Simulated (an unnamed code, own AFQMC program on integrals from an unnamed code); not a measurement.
**AlC (doublet): AFQMC on the coupled-cluster ladder at distance Al1–C2 = 1.956 Å, 6-31G**

How near does AFQMC come to the top of the ladder for AlC (doublet)?

Method: 6-31G, frozen cores; program: unnamed code, Gaussian basis, and an in-house AFQMC program on its integrals; all values are calculated.

Plan: Full CI; PBE (unrestricted); r2SCAN (unrestricted); PBE0 (unrestricted); CCSD(T) on UHF; B3LYP (unrestricted); Full CI; Full CI (quartet); wB97M-V (unrestricted); B2PLYP (unrestricted); CCSDT(Q) on UHF; CCSDTQ on UHF; Phaseless AFQMC, CISD trial on UHF; Phaseless AFQMC, single-determinant trial on UHF; Free-projection AFQMC, CISD trial on UHF; Phaseless AFQMC, CISD trial on UHF; CCSD(T) on ROHF; Full CI; CCSDT(Q) on ROHF; CCSDTQ on ROHF; Phaseless AFQMC, single-determinant trial on ROHF; Free-projection AFQMC, CISD trial on ROHF; Free-projection AFQMC, CID trial on ROHF; Phaseless AFQMC, CISD trial on ROHF.

10 further runs of the same task are left out: 2 for a known fault of the program, 8 that didn't finish.

## Step 1: The geometry

The geometry derives from a PBE0/def2-TZVP stationary point (not a proven minimum). One bond is set to the value named and the two fragments are kept rigid.

2 atoms, charge 0, spin multiplicity 2.

Atoms are counted from 1 here; the program's logs count them from 0.

Bond lengths: Al1–C2 1.956 Å.

## Step 2: Full CI

in.yaml

```yaml
crystal:
  periodic: [false, false, false]
  atoms:
    - {symbol: Al, position_ang: [0.000000, 0.000000, 0.000000]}
    - {symbol: C, position_ang: [0.000000, 0.000000, 1.955903]}
basis:
  gaussian: {orbitals: 6-31G}
magnetization: {spin_polarized: false, initial_magnetization: 1}
correlation: {method: fci, electrons: outside_noble_gas}
```

Run with:

```bash
$ dft run in.yaml --threads 1 --pin off --events-out ev --progress --plain --max-ram 24576MiB --backend cuda --devices 0, --max-vram 18GiB
```

The log of the run (excerpt; [...] marks lines left out):

```text
Functional definition: HF
  name "HF"
  cite "Fock, Z. Phys. 61, 126 (1930) doi:10.1007/BF01340294"
  parent pbe
[...]
451 factors; integrals over basis functions are off by at most 1.2e-7 eV
[...]
mean field -7606.27237194 eV, -279.5253539522 hartree, gradient 2.3e-6 eV, S^2 0.750000; 16 other end points of the search recorded, 0 dependent functions left out
determinant -7606.27237194 eV, -279.5253539522 hartree, with singles and doubles -7608.91735192 eV, -279.6225551736 hartree
determinant -7606.00759406 eV, -279.5156235447 hartree, with singles and doubles -7609.12390940 eV, -279.6301460210 hartree
[...]
determinant -7605.59912145 eV, -279.5006124531 hartree, with singles and doubles -7609.59708991 eV, -279.6475350839 hartree
unrestricted determinant -7607.34804866 eV, -279.5648843426 hartree, S^2 2.3680
6 core orbitals not correlated: weight in the atoms' cores, before any rotation towards them, 1.000 or more for the frozen orbitals, at most 0.000 for the correlated occupied ones
reference -7606.27237194 eV, -279.5253539522 hartree; 4, 3 occupied and 12, 13 virtual orbitals, 451 factors
state -7609.96712089 eV, -279.6611334718 hartree
6 core orbitals not correlated: weight in the atoms' cores, before any rotation towards them, 1.000 or more for the frozen orbitals, at most 0.000 for the correlated occupied ones
state -7609.96906059 eV, -279.6612047545 hartree
Total energy: -7609.96906059 eV, -279.6612047545 hartree
```

Wall time 38 s (1 × NVIDIA H100 80GB HBM3 with 1 thread of AMD EPYC 7R13 (Zen 3), shared host); peak host memory 1.5 GiB.

From the report: 254,800 determinants, symmetry B1.

## Step 3: PBE (unrestricted)

in.yaml

```yaml
crystal:
  periodic: [false, false, false]
  atoms:
    - {symbol: Al, position_ang: [0.000000, 0.000000, 0.000000]}
    - {symbol: C, position_ang: [0.000000, 0.000000, 1.955903]}
basis:
  gaussian: {orbitals: 6-31G}
magnetization: {spin_polarized: true, initial_magnetization: 1}
hamiltonian: {xc: {name: PBE}}
output: {orbitals: {seedname: orbitals}}
```

Run with:

```bash
$ dft run in.yaml --threads 1 --pin off --events-out ev --progress --plain --max-ram 8192MiB --backend cpu
```

The log of the run (excerpt; [...] marks lines left out):

```text
Functional definition: PBE
  name "PBE"
  cite "Perdew, Burke & Ernzerhof, Phys. Rev. Lett. 77, 3865 (1996) doi:10.1103/PhysRevLett.77.3865"
  parent pbe
[...]
265 factors; integrals over basis functions are off by at most 1.1e-4 eV
[...]
mean field -7621.64124005 eV, -280.0901494377 hartree, gradient 7.2e-6 eV, S^2 1.745598; 18 other end points of the search recorded, 0 dependent functions left out
reference -7621.64127098 eV, -280.0901505746 hartree; 10, 9 occupied and 12, 13 virtual orbitals, 265 factors
Total energy: -7621.64127098 eV, -280.0901505746 hartree
```

Wall time 3.3 s (1 thread of AMD EPYC 7R13 (Zen 3), shared host); peak memory 1.5 GiB.

From the report: ⟨S²⟩ of the determinant 1.746 (pure doublet: 0.75). The determinant is far from a pure spin state, so its energy mixes those of several spin states (harmless only where they are near-degenerate, as at dissociation).

## Step 4: r2SCAN (unrestricted)

Changes to in.yaml since step 3:

```diff
@@ -8,3 +8,2 @@
 magnetization: {spin_polarized: true, initial_magnetization: 1}
-hamiltonian: {xc: {name: PBE}}
-output: {orbitals: {seedname: orbitals}}
+hamiltonian: {xc: {name: r2SCAN}}
```

The command is unchanged.

The log of the run (excerpt; [...] marks lines left out):

```text
Functional definition: r2SCAN
  name "r2SCAN"
  cite "Furness, Kaplan, Ning, Perdew & Sun, J. Phys. Chem. Lett. 11, 8208 (2020) doi:10.1021/acs.jpclett.0c02405"
  cite "Furness, Kaplan, Ning, Perdew & Sun, J. Phys. Chem. Lett. 11, 9248 (2020) doi:10.1021/acs.jpclett.0c03077"
  parent r2scan
[...]
265 factors; integrals over basis functions are off by at most 1.1e-4 eV
[...]
mean field -7625.28971217 eV, -280.2242283151 hartree, gradient 2.4e-6 eV, S^2 1.798952; 17 other end points of the search recorded, 0 dependent functions left out
reference -7625.28972483 eV, -280.2242287806 hartree; 10, 9 occupied and 12, 13 virtual orbitals, 265 factors
Total energy: -7625.28972483 eV, -280.2242287806 hartree
```

Run time: 8 s. Hardware: 1 thread of AMD EPYC 7R13 (Zen 3), shared host; peak memory 1.5 GiB.

From the report: ⟨S²⟩ of the determinant 1.799 (pure doublet: 0.75). The determinant is far from a pure spin state, so its energy mixes those of several spin states (harmless only where they are near-degenerate, as at dissociation).

## Step 5: PBE0 (unrestricted)

Changes to in.yaml since step 4:

```diff
@@ -8,2 +8,3 @@
 magnetization: {spin_polarized: true, initial_magnetization: 1}
-hamiltonian: {xc: {name: r2SCAN}}
+hamiltonian: {xc: {name: PBE0}}
+output: {orbitals: {seedname: orbitals}}
```

Launched as before.

The log of the run (excerpt; [...] marks lines left out):

```text
Functional definition: PBE0
  name "PBE0"
  cite "Adamo & Barone, J. Chem. Phys. 110, 6158 (1999) doi:10.1063/1.478522"
  cite "Perdew, Burke & Ernzerhof, Phys. Rev. Lett. 77, 3865 (1996) doi:10.1103/PhysRevLett.77.3865"
  parent pbe
[...]
265 factors; integrals over basis functions are off by at most 1.1e-4 eV
[...]
mean field -7622.21534496 eV, -280.1112474042 hartree, gradient 3.1e-6 eV, S^2 1.793117; 8 other end points of the search recorded, 0 dependent functions left out
reference -7622.21536833 eV, -280.1112482628 hartree; 10, 9 occupied and 12, 13 virtual orbitals, 265 factors
Total energy: -7622.21536833 eV, -280.1112482628 hartree
```

Run time: 2.2 s. Hardware: 1 thread of AMD EPYC 7R13 (Zen 3), shared host; peak memory 1.5 GiB.

From the report: ⟨S²⟩ of the determinant 1.793 (pure doublet: 0.75). The determinant is far from a pure spin state, so its energy mixes those of several spin states (harmless only where they are near-degenerate, as at dissociation).

## Step 6: CCSD(T) on UHF

Changes to in.yaml since step 5:

```diff
@@ -8,3 +8,2 @@
 magnetization: {spin_polarized: true, initial_magnetization: 1}
-hamiltonian: {xc: {name: PBE0}}
-output: {orbitals: {seedname: orbitals}}
+correlation: {method: ccsd_t, electrons: outside_noble_gas, hamiltonian_folder: ham}
```

Run with:

```bash
$ dft run in.yaml --threads 1 --pin off --events-out ev --progress --plain --max-ram 24576MiB --backend cuda --devices 0, --max-vram 18GiB
```

The log of the run (excerpt; [...] marks lines left out):

```text
Functional definition: HF
  name "HF"
  cite "Fock, Z. Phys. 61, 126 (1930) doi:10.1007/BF01340294"
  parent pbe
[...]
265 factors; integrals over basis functions are off by at most 1.1e-4 eV
[...]
mean field -7607.54237592 eV, -279.5720257378 hartree, gradient 5.9e-6 eV, S^2 1.934747; 31 other end points of the search recorded, 0 dependent functions left out
determinant -7607.54237592 eV, -279.5720257378 hartree, with singles and doubles -7610.13215601 eV, -279.6671984006 hartree
[...]
second order -1.54007269 eV of doubles, -0.00000000 eV of singles
cycle   1  -2.77451296 eV  change   -3.1e-6 eV  update   4.4e-6
[...]
cycle   6  -2.77453602 eV  change   -2.0e-6 eV  update   9.8e-7
perturbative correction -0.30240986 eV, -0.0111133572 hartree
WARN: the results are in doubt because among natural orbitals full CI differs from the method by +0.761 eV
Total energy: -7610.61932180 eV, -279.6851014130 hartree
In doubt: among natural orbitals full CI differs from the method by +0.761 eV
```

Run time: 14 s. Hardware: 1 × NVIDIA H100 80GB HBM3 with 1 thread of AMD EPYC 7R13 (Zen 3), shared host; peak host memory 1.5 GiB.

From the report: ⟨S²⟩ of the determinant 1.935 (pure doublet: 0.75); correlation -3.0769 eV; T1 0.072; largest double amplitude 0.17. The determinant is far from a pure spin state, so its energy mixes those of several spin states (harmless only where they are near-degenerate, as at dissociation). Mind the lines of doubt at the end of the log.

This run also writes the integrals to the folder ham.

## Step 7: B3LYP (unrestricted)

Changes to in.yaml since step 6:

```diff
@@ -8,2 +8,2 @@
 magnetization: {spin_polarized: true, initial_magnetization: 1}
-correlation: {method: ccsd_t, electrons: outside_noble_gas, hamiltonian_folder: ham}
+hamiltonian: {xc: {name: B3LYP}}
```

Run with:

```bash
$ dft run in.yaml --threads 1 --pin off --events-out ev --progress --plain --max-ram 8192MiB --backend cpu
```

The log of the run (excerpt; [...] marks lines left out):

```text
Functional definition: B3LYP
  name "B3LYP"
  cite "Stephens, Devlin, Chabalowski & Frisch, J. Phys. Chem. 98, 11623 (1994) doi:10.1021/j100096a001"
  cite "Becke, Phys. Rev. A 38, 3098 (1988) doi:10.1103/PhysRevA.38.3098"
  cite "Lee, Yang & Parr, Phys. Rev. B 37, 785 (1988) doi:10.1103/PhysRevB.37.785"
  cite "Vosko, Wilk & Nusair, Can. J. Phys. 58, 1200 (1980) doi:10.1139/p80-159"
[...]
265 factors; integrals over basis functions are off by at most 1.1e-4 eV
[...]
mean field -7627.28068638 eV, -280.2973952679 hartree, gradient 1.2e-6 eV, S^2 1.778418; 14 other end points of the search recorded, 0 dependent functions left out
reference -7627.28086626 eV, -280.2974018783 hartree; 10, 9 occupied and 12, 13 virtual orbitals, 265 factors
Total energy: -7627.28086626 eV, -280.2974018783 hartree
```

Run time: 3.2 s. Hardware: 1 thread of AMD EPYC 7R13 (Zen 3), shared host; peak memory 1.5 GiB.

From the report: ⟨S²⟩ of the determinant 1.778 (pure doublet: 0.75). The determinant is far from a pure spin state, so its energy mixes those of several spin states (harmless only where they are near-degenerate, as at dissociation).

## Step 8: Full CI

in.yaml

```yaml
hamiltonian:
  integrals:
    folder: ../ham
correlation: {method: fci}
```

Run with:

```bash
$ dft run in.yaml --threads 1 --pin off --events-out ev --progress --plain --max-ram 24576MiB --backend cuda --devices 0, --max-vram 18GiB
```

The log of the run:

```text
Functional definition: HF
  name "HF"
  cite "Fock, Z. Phys. 61, 126 (1930) doi:10.1007/BF01340294"
  parent pbe
  exchange = exact_x
  correlation = 0
reference -7607.54237592 eV, -279.5720257378 hartree; 4, 3 occupied and 12, 13 virtual orbitals, 265 factors
state -7611.03647315 eV, -279.7004314424 hartree
Total energy: -7611.03647315 eV, -279.7004314424 hartree
```

It took 3.6 s on 1 × NVIDIA H100 80GB HBM3 with 1 thread of AMD EPYC 7R13 (Zen 3), shared host; peak host memory 1.5 GiB.

From the report: 1,019,200 determinants.

## Step 9: Full CI (quartet)

in.yaml

```yaml
crystal:
  periodic: [false, false, false]
  atoms:
    - {symbol: Al, position_ang: [0.000000, 0.000000, 0.000000]}
    - {symbol: C, position_ang: [0.000000, 0.000000, 1.955903]}
basis:
  gaussian: {orbitals: 6-31G}
magnetization: {spin_polarized: false, initial_magnetization: 3}
correlation: {method: fci, electrons: outside_noble_gas}
```

The command is unchanged.

The log of the run (excerpt; [...] marks lines left out):

```text
Functional definition: HF
  name "HF"
  cite "Fock, Z. Phys. 61, 126 (1930) doi:10.1007/BF01340294"
  parent pbe
[...]
452 factors; integrals over basis functions are off by at most 1.2e-7 eV
[...]
mean field -7608.68078674 eV, -279.6138615637 hartree, gradient 4.9e-6 eV, S^2 3.750000; 3 other end points of the search recorded, 0 dependent functions left out
[...]
6 core orbitals not correlated: weight in the atoms' cores, before any rotation towards them, 1.000 or more for the frozen orbitals, at most 0.000 for the correlated occupied ones
reference -7608.68078674 eV, -279.6138615637 hartree; 5, 2 occupied and 11, 14 virtual orbitals, 452 factors
state -7611.03661566 eV, -279.7004366796 hartree
Total energy: -7611.03661566 eV, -279.7004366796 hartree
```

Wall time 6 s (1 × NVIDIA H100 80GB HBM3 with 1 thread of AMD EPYC 7R13 (Zen 3), shared host); peak host memory 1.5 GiB.

From the report: 132,480 determinants, symmetry A2.

## Step 10: wB97M-V (unrestricted)

in.yaml

```yaml
crystal:
  periodic: [false, false, false]
  atoms:
    - {symbol: Al, position_ang: [0.000000, 0.000000, 0.000000]}
    - {symbol: C, position_ang: [0.000000, 0.000000, 1.955903]}
basis:
  gaussian: {orbitals: 6-31G}
magnetization: {spin_polarized: true, initial_magnetization: 1}
hamiltonian: {xc: {name: wB97M-V}}
output: {orbitals: {seedname: orbitals}}
```

Run with:

```bash
$ dft run in.yaml --threads 1 --pin off --events-out ev --progress --plain --max-ram 8192MiB --backend cpu
```

The log of the run (excerpt; [...] marks lines left out):

```text
Functional definition: wB97M-V
  name "wB97M-V"
  cite "Mardirossian & Head-Gordon, J. Chem. Phys. 144, 214110 (2016) doi:10.1063/1.4952647"
  cite "Becke, J. Chem. Phys. 107, 8554 (1997) doi:10.1063/1.475007"
  cite "Vydrov & Van Voorhis, J. Chem. Phys. 133, 244103 (2010) doi:10.1063/1.3521275"
  # Of w^i u^j: cxij and so on, Table III.
[...]
  gx(w, u) = 1 - cx + cx01*u + cx10*w
[...]
265 factors; integrals over basis functions are off by at most 1.1e-4 eV
108 factors; integrals over basis functions are off by at most 3.6e-6 eV
[...]
mean field -7625.65048245 eV, -280.2374863783 hartree, gradient 3.6e-6 eV, S^2 1.759290; 12 other end points of the search recorded, 0 dependent functions left out
reference -7625.65051459 eV, -280.2374875595 hartree; 10, 9 occupied and 12, 13 virtual orbitals, 265 factors
Total energy: -7625.65051459 eV, -280.2374875595 hartree
```

It took 12 s on 1 thread of AMD EPYC 7R13 (Zen 3), shared host; peak memory 1.5 GiB.

From the report: ⟨S²⟩ of the determinant 1.759 (pure doublet: 0.75). The determinant is far from a pure spin state, so its energy mixes those of several spin states (harmless only where they are near-degenerate, as at dissociation).

## Step 11: B2PLYP (unrestricted)

Changes to in.yaml since step 10:

```diff
@@ -8,3 +8,3 @@
 magnetization: {spin_polarized: true, initial_magnetization: 1}
-hamiltonian: {xc: {name: wB97M-V}}
-output: {orbitals: {seedname: orbitals}}
+hamiltonian: {xc: {name: B2PLYP}}
+correlation: {electrons: outside_noble_gas}
```

Launched as before.

The log of the run (excerpt; [...] marks lines left out):

```text
Functional definition: B2PLYP
  name "B2PLYP"
  cite "Grimme, J. Chem. Phys. 124, 034108 (2006) doi:10.1063/1.2148954"
  cite "Becke, Phys. Rev. A 38, 3098 (1988) doi:10.1103/PhysRevA.38.3098"
  cite "Lee, Yang & Parr, Phys. Rev. B 37, 785 (1988) doi:10.1103/PhysRevB.37.785"
[...]
265 factors; integrals over basis functions are off by at most 1.1e-4 eV
[...]
mean field -7621.18333216 eV, -280.0733216331 hartree, gradient 3.6e-6 eV, S^2 1.831952; 19 other end points of the search recorded, 0 dependent functions left out
6 core orbitals not correlated: weight in the atoms' cores, before any rotation towards them, 1.000 or more for the frozen orbitals, at most 0.000 for the correlated occupied ones
reference -7621.18344500 eV, -280.0733257800 hartree; 4, 3 occupied and 12, 13 virtual orbitals, 265 factors
second order -2.36944921 eV of doubles, -0.00000000 eV of singles
Total energy: -7621.82319629 eV, -280.0968362062 hartree
```

It took 4 s on 1 thread of AMD EPYC 7R13 (Zen 3), shared host; peak memory 1.5 GiB.

From the report: ⟨S²⟩ of the determinant 1.832 (pure doublet: 0.75). The determinant is far from a pure spin state, so its energy mixes those of several spin states (harmless only where they are near-degenerate, as at dissociation).

(Continued in part 2 of 3.)
